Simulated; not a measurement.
# MgHO (doublet): one geometry, many settings at scale of all distances = 2.024, part 2 of 2

Gaussian basis; the settings change from run to run. The steps go on from the part before.

### Step 7. MRCISD+Q(3,4)/6-31G

Contents of in.yaml:

```yaml
crystal:
  periodic: [false, false, false]
  atoms:
    - {symbol: O, position_ang: [0.000000, 0.000000, 0.553564]}
    - {symbol: Mg, position_ang: [0.000000, 0.000000, -3.025475]}
    - {symbol: H, position_ang: [0.000000, 0.000000, 2.471911]}
basis:
  gaussian: {orbitals: 6-31G}
magnetization: {spin_polarized: false, initial_magnetization: 1}
correlation: {method: fic_mrcisd_q, electrons: valence, active_space: {window: {electrons: 3, orbitals: 4}}}
```

Started as:

```console
dft run in.yaml --threads 1 --pin off --events-out ev --progress --plain --max-ram 2393MiB
```

Output, cut to the lines that bear on the results:

```text
Functional definition: HF
  name "HF"
  cite "Fock, Z. Phys. 61, 126 (1930) doi:10.1007/BF01340294"
  parent pbe
[...]
239 factors; integrals over basis functions are off by at most 3.5e-4 eV
[...]
mean field -7476.91005704 eV, -274.7713765646 hartree, gradient 1.2e-6 eV, S^2 0.750000; 14 other end points of the search recorded, 0 dependent functions left out
reference -7476.91005704 eV, -274.7713765646 hartree; 11, 10 occupied and 13, 14 virtual orbitals, 239 factors
state -7480.05599682 eV, -274.8869877191 hartree
contracted CI cycle   1: correlation 0.00000000 eV, 0.0000000000 hartree, residual 1.30e1 eV
contracted CI cycle   2: correlation -2.39465039 eV, -0.0880017788 hartree, residual 2.36e0 eV
contracted CI cycle   3: correlation -2.51530756 eV, -0.0924358479 hartree, residual 6.17e-1 eV
contracted CI cycle   4: correlation -2.52229047 eV, -0.0926924651 hartree, residual 2.05e-1 eV
[...]
contracted CI cycle  13: correlation -2.74501464 eV, -0.1008774275 hartree, residual 4.53e-3 eV
contracted CI cycle  14: correlation -2.74501556 eV, -0.1008774613 hartree, residual 3.97e-3 eV
contracted CI cycle  15: correlation -2.74501608 eV, -0.1008774802 hartree, residual 2.38e-3 eV
contracted CI cycle  16: correlation -2.74501628 eV, -0.1008774875 hartree, residual 1.43e-3 eV
contracted CI cycle  17: correlation -2.74501632 eV, -0.1008774893 hartree, residual 6.61e-4 eV
state -7477.05566550 eV, -274.7767275769 hartree; corrected -7480.08272171 eV, -274.8879698408 hartree
state -7477.51258029 eV, -274.7935188858 hartree; corrected -7483.27134922 eV, -275.0051497402 hartree
the orbitals are reached from a further start. From the first start the search ends at -7480.05599586 eV, -274.8869876837 hartree
WARN: the results are in doubt because another end's mean lies 2.543 eV lower, and its corrected mean 0.484 eV higher
Total energy: -7483.27134922 eV, -275.0051497402 hartree
In doubt: another end's mean lies 2.543 eV lower, and its corrected mean 0.484 eV higher
```

It took 3.9 s on 1 thread of Arm Neoverse V1, shared host.

From the report: 12 determinants; active occupations 1.88, 1.00, 0.06, 0.06. Mind the lines of doubt at the end of the log.

### Step 8. CCSDT on UHF/6-31G

Contents of in.yaml:

```yaml
crystal:
  periodic: [false, false, false]
  atoms:
    - {symbol: O, position_ang: [0.000000, 0.000000, 0.553564]}
    - {symbol: Mg, position_ang: [0.000000, 0.000000, -3.025475]}
    - {symbol: H, position_ang: [0.000000, 0.000000, 2.471911]}
basis:
  gaussian: {orbitals: 6-31G}
magnetization: {spin_polarized: true, initial_magnetization: 1}
correlation: {method: ccsdt, electrons: outside_noble_gas}
accuracy: high
scf: {lower_state_search: full}
```

The command is unchanged.

Output, cut to the lines that bear on the results:

```text
Functional definition: HF
  name "HF"
  cite "Fock, Z. Phys. 61, 126 (1930) doi:10.1007/BF01340294"
  parent pbe
[...]
444 factors; integrals over basis functions are off by at most 3.8e-9 eV
[...]
mean field -7479.72148694 eV, -274.8746947076 hartree, gradient 1.5e-8 eV, S^2 1.662232; 55 other end points of the search recorded, 0 dependent functions left out
determinant -7479.72148694 eV, -274.8746947076 hartree, with singles and doubles -7482.40603717 eV, -274.9733501091 hartree
determinant -7479.18702006 eV, -274.8550534120 hartree, with singles and doubles -7481.69471195 eV, -274.9472093894 hartree
determinant -7478.65192410 eV, -274.8353889984 hartree, with singles and doubles -7481.84188683 eV, -274.9526179665 hartree
determinant -7478.08452290 eV, -274.8145373888 hartree, with singles and doubles -7481.16090152 eV, -274.9275922178 hartree
[...]
determinant -7476.31048082 eV, -274.7493425448 hartree, with singles and doubles -7478.58131891 eV, -274.8327943056 hartree
determinant -7476.25847304 eV, -274.7474312941 hartree, with singles and doubles -7479.44179301 eV, -274.8644161453 hartree
determinant -7476.05297156 eV, -274.7398792540 hartree, with singles and doubles -7479.17510330 eV, -274.8546154794 hartree
determinant -7476.91013835 eV, -274.7713795526 hartree, with singles and doubles -7482.35196548 eV, -274.9713630112 hartree
6 core orbitals not correlated: weight in the atoms' cores, before any rotation towards them, 1.000 or more for the frozen orbitals, at most 0.000 for the correlated occupied ones
reference -7479.72148694 eV, -274.8746947076 hartree; 5, 4 occupied and 13, 14 virtual orbitals, 444 factors
second order -1.95758151 eV of doubles, -0.00000000 eV of singles
cycle   1  -2.33921852 eV  change   -3.8e-1 eV  update   8.2e-2
[...]
cycle  76  -2.95876972 eV  change  -2.8e-10 eV  update  2.7e-10
Total energy: -7482.68025666 eV, -274.9834274894 hartree
```

Run time: 10 s. Hardware: 1 thread of Arm Neoverse V1, shared host.

From the report: ⟨S²⟩ of the determinant 1.662 (pure doublet: 0.75); correlation -2.9588 eV; T1 0.073; largest double amplitude 0.38. The determinant is far from a pure spin state, so its energy mixes those of several spin states (harmless only where they are near-degenerate, as at dissociation).

### Step 9. CCSDT(Q)/B on ROHF/6-31G

Contents of in.yaml:

```yaml
crystal:
  periodic: [false, false, false]
  atoms:
    - {symbol: O, position_ang: [0.000000, 0.000000, 0.553564]}
    - {symbol: Mg, position_ang: [0.000000, 0.000000, -3.025475]}
    - {symbol: H, position_ang: [0.000000, 0.000000, 2.471911]}
basis:
  gaussian: {orbitals: 6-31G}
magnetization: {spin_polarized: false, initial_magnetization: 1}
correlation: {method: ccsdt_q_b, electrons: outside_noble_gas, diis_vectors: 2}
scf: {lower_state_search: light}
```

The command is unchanged.

Output, cut to the lines that bear on the results:

```text
Functional definition: HF
  name "HF"
  cite "Fock, Z. Phys. 61, 126 (1930) doi:10.1007/BF01340294"
  parent pbe
[...]
420 factors; integrals over basis functions are off by at most 5.9e-8 eV
[...]
mean field -7476.91014808 eV, -274.7713799103 hartree, gradient 1.2e-6 eV, S^2 0.750000; 14 other end points of the search recorded, 0 dependent functions left out
[...]
determinant -7476.91014808 eV, -274.7713799103 hartree, with singles and doubles -7482.41441213 eV, -274.9736578831 hartree
determinant -7476.44741304 eV, -274.7543747110 hartree, with singles and doubles -7479.83762298 eV, -274.8789626283 hartree
determinant -7475.86543305 eV, -274.7329873410 hartree, with singles and doubles -7479.15395070 eV, -274.8538381354 hartree
determinant -7470.89634455 eV, -274.5503767068 hartree, with singles and doubles -7476.88777112 eV, -274.7705575720 hartree
[...]
determinant -7476.50532098 eV, -274.7565027887 hartree, with singles and doubles -7482.39956954 eV, -274.9731124279 hartree
determinant -7476.50532098 eV, -274.7565027887 hartree, with singles and doubles -7482.52390918 eV, -274.9776818256 hartree
unrestricted determinant -7479.72148690 eV, -274.8746947062 hartree, S^2 1.6622
6 core orbitals not correlated: weight in the atoms' cores, before any rotation towards them, 1.000 or more for the frozen orbitals, at most 0.000 for the correlated occupied ones
reference -7476.91014808 eV, -274.7713799103 hartree; 5, 4 occupied and 13, 14 virtual orbitals, 420 factors
second order -4.12927633 eV of doubles, -0.02066608 eV of singles
cycle   1  -4.40688806 eV  change   -7.2e-1 eV  update   1.3e-1
[...]
cycle  78  -5.76071819 eV  change   -3.6e-7 eV  update   4.2e-7
perturbative correction -0.02295896 eV, -0.0008437262 hartree
WARN: these amplitudes may be one of several solutions (largest doubles amplitude 0.40, level shift 2.61 eV)
Total energy: -7482.69382523 eV, -274.9839261253 hartree
```

It took 12 s on 1 thread of Arm Neoverse V1, shared host.

From the report: correlation -5.7837 eV; T1 0.058; largest double amplitude 0.40. The report flags that the cluster equations may have other roots.

### Step 10. CCSD(T)/6-31G

in.yaml: that of step 9 with these lines changed.

```diff
@@ -9,3 +9,3 @@
 magnetization: {spin_polarized: false, initial_magnetization: 1}
-correlation: {method: ccsdt_q_b, electrons: outside_noble_gas, diis_vectors: 2}
-scf: {lower_state_search: light}
+hamiltonian: {xc: {name: PBE0}}
+correlation: {method: ccsd_t, electrons: all}
```

Same command.

Output, cut to the lines that bear on the results:

```text
Functional definition: PBE0
  name "PBE0"
  cite "Adamo & Barone, J. Chem. Phys. 110, 6158 (1999) doi:10.1063/1.478522"
  cite "Perdew, Burke & Ernzerhof, Phys. Rev. Lett. 77, 3865 (1996) doi:10.1103/PhysRevLett.77.3865"
  parent pbe
[...]
239 factors; integrals over basis functions are off by at most 3.5e-4 eV
[...]
mean field -7494.85951494 eV, -275.4310069758 hartree, gradient 1.4e-6 eV, S^2 0.750000; 4 other end points of the search recorded, 0 dependent functions left out
[...]
unrestricted determinant -7479.72138254 eV, -274.8746908712 hartree, S^2 1.6622
reference -7476.60449518 eV, -274.7601473735 hartree; 11, 10 occupied and 13, 14 virtual orbitals, 239 factors
second order -4.50200706 eV of doubles, -0.25647593 eV of singles
cycle   1  -4.81885706 eV  change   -5.2e-1 eV  update   1.3e-1
[...]
cycle  27  -6.00584152 eV  change    9.7e-7 eV  update   3.0e-6
perturbative correction -0.17947150 eV, -0.0065954559 hartree
WARN: these amplitudes may be one of several solutions (largest doubles amplitude 0.35, level shift 2.07 eV)
Total energy: -7482.78980821 eV, -274.9874534345 hartree
```

Run time: 3.5 s. Hardware: 1 thread of Arm Neoverse V1, shared host.

From the report: correlation -6.1853 eV; T1 0.058; largest double amplitude 0.35. The orbitals are Kohn-Sham ones, so correlation energy and T1 don't compare with those on Hartree-Fock orbitals. The report flags that the cluster equations may have other roots.

### Step 11. All runs side by side

Where basis and cores are those of an earlier FCI/6-31G run (-7482.6904 eV), and the state is the same kind, the miss against it is given. † marks a result that the program doubts.

```
                             level         correlated  functions  energy (eV)  from FCI (meV)   time
             CCSD on ROHF/STO-3G †  outside noble gas         15   -7383.2484                  1.2 s
BCCD(T)/6-31G* (on PBE orbitals) †  outside noble gas         36   -7484.1651                   13 s
                 CASSCF(5,4)/6-31G                            24   -7480.0227          2667.7  1.6 s
              NEVPT2(3,10)/6-31G †            valence         24   -7482.0270                   21 s
                 BCCD on UHF/6-31G  outside noble gas         24   -7482.5514           139.0  4.4 s
             MRCISD+Q(3,4)/6-31G †            valence         24   -7483.2713                  3.9 s
                CCSDT on UHF/6-31G  outside noble gas         24   -7482.6803            10.1   10 s
        CCSDT(Q)/B on ROHF/6-31G †  outside noble gas         24   -7482.6938            -3.4   12 s
CCSD(T)/6-31G (on PBE0 orbitals) †                all         24   -7482.7898                  3.5 s
```

### Step 12. What came out

What follows sums up all 2 parts.

| quantity | value |
| --- | --- |
| runs | 9 |
| quickest | CCSD on ROHF/STO-3G †, 1.2 s |
| slowest | NEVPT2(3,10)/6-31G †, 21 s |

Total energies in different bases, with other cores or another treatment of relativity can't be set against each other. NEVPT2(3,10)/6-31G † took 17 times as long as CCSD on ROHF/STO-3G †; the jobs differ in more than the method. Among the correlated runs with a miss given, it spans -3 to +139 meV. Hartree-Fock, CASSCF and CASCI lack dynamic correlation by design.
